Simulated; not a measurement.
# Ladder of methods for the bulk modulus of rock-salt TiN

Reference value: 288 GPa (measured, temperature not stated, not corrected to a static lattice; as tabulated in Krasnenko and Brik (2013), arXiv:1306.3139).

Problem. What do PBE, PBE-D3(BJ), r²SCAN+rVV10, B3LYP (VWN-RPA form), Hartree–Fock give, and how far is each from the reference?

Solution. 
```tsv
level (code)	value (GPa)	cell (Å³/atom)	difference (%)
PBE	277	9.58	-3.8
PBE-D3(BJ)	295	9.30	+2.4
r²SCAN+rVV10	300	9.43	+4.2
B3LYP (VWN-RPA form)	290	9.58	+0.7
Hartree–Fock	336	9.48	+16.7
```

The reference's temperature isn't stated, so close values are not ranked against it.

The reference isn't brought to a static lattice, while the calculations are for one, so the differences are not the levels' errors alone. A static lattice is as a rule stiffer than a warm one, by over a tenth in soft solids. The crystal itself was run without spin with PBE, PBE-D3(BJ), r²SCAN+rVV10, B3LYP (VWN-RPA form), Hartree–Fock; a magnetic state was not tried in these runs. B3LYP (VWN-RPA form), Hartree–Fock: the run has no spin polarisation, so it can have missed a magnetic state. Each level is taken at its own relaxed cell. Cutoffs and k meshes differ between the levels. The program's density-functional and Hartree–Fock values are scalar-relativistic unless marked +SOC, with PAW data made under PBE.

Differences are worked out from the printed values.

The program is a code for electronic structure.
